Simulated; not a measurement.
A calculation on rock-salt AgBr returned lattice constant a 5.994 Å, bulk modulus 27.6 GPa, cohesive energy 1.91 eV/atom.

For reference: lattice constant a 5.772 Å (measured, temperature not stated, not corrected to a static lattice; as tabulated in Jana et al. (2018), arXiv:1803.03840); bulk modulus 43.8 GPa (measured, 195 K, no zero-point or thermal correction; as tabulated in Jochym and Parlinski (2001), arXiv:1301.6254).

**Question.** Which level of theory produced these numbers?
(A) PBE-D3(BJ)
(B) revPBE
(C) RPBE
(D) PBE0

**Answer.** C, RPBE

The others give: PBE-D3(BJ) 5.731 Å, 47.2 GPa, 2.63 eV/atom; revPBE 5.949 Å, 30.4 GPa, 1.94 eV/atom; PBE0 5.825 Å, 39.5 GPa, 2.28 eV/atom.

Unless a cell is named, each level is at its own relaxed cell (PBE-D3(BJ) 23.52, PBE0 24.71, revPBE 26.31, RPBE 26.93 Å³/atom).

Caveats: RPBE's cell is over a tenth larger in volume than the measured one; the phase is the same, and the excess comes from the functional's underbinding, which revPBE shares. The program's density-functional and Hartree–Fock values are scalar-relativistic unless marked +SOC, with PAW data made under PBE.
